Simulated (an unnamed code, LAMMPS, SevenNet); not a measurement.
# How well does each level of theory give the lattice parameter c of A-type hexagonal La₂O₃?

Reference value: 6.13 Å (measured, temperature not stated, not corrected to a static lattice; as tabulated in Rustad et al. (2011), arXiv:1107.4261).

```csv
level (code),value (Å)
"ionic model lewis1985a (rigid ions, LAMMPS)",6.319
SevenNet-0,6.185
LDA (unnamed code),___
PBE (unnamed code),6.187
PBE+SOC (unnamed code),6.187
PBEsol+SOC (unnamed code),___
PBE-D3(BJ) (unnamed code),___
rVV10 (unnamed code),6.192
r²SCAN (unnamed code),6.126
r²SCAN+SOC (unnamed code),6.126
HSE06 (unnamed code),6.138
PBE0 (unnamed code),6.137
```

Some entries are withheld; supply them.


- LDA (unnamed code), value (Å): 5.951
- PBEsol+SOC (unnamed code), value (Å): 6.040
- PBE-D3(BJ) (unnamed code), value (Å): 6.100

Differences against the reference: ionic model lewis1985a +3.08 %, SevenNet-0 +0.90 %, LDA -2.92 %, PBE +0.93 %, PBE+SOC +0.93 %, PBEsol+SOC -1.47 %, PBE-D3(BJ) -0.49 %, rVV10 +1.01 %, r²SCAN -0.07 %, r²SCAN+SOC -0.07 %, HSE06 +0.13 %, PBE0 +0.11 %.

The reference's temperature isn't stated, so close values are not ranked against it. Off by more than 1.75 %, or 2.45 % on the side where a correction would as a rule narrow the miss (bounds picked here): ionic model lewis1985a (+3.08 %), LDA (-2.92 %).

The measured value isn't corrected to a static lattice, so vibrations enter the comparison.  Cutoffs and k meshes differ between the levels. The unnamed code's density-functional and Hartree–Fock values are scalar-relativistic unless marked +SOC, with PAW data made under PBE.

Empirical potentials (ionic model lewis1985a) are fitted to chosen data: where that held the value shown, agreement is built in, and what lay outside the fit can be far off. Machine-learned potentials (SevenNet-0) are trained on DFT data: a solid inside that data is no test of them.

Differences are worked out from the printed values.
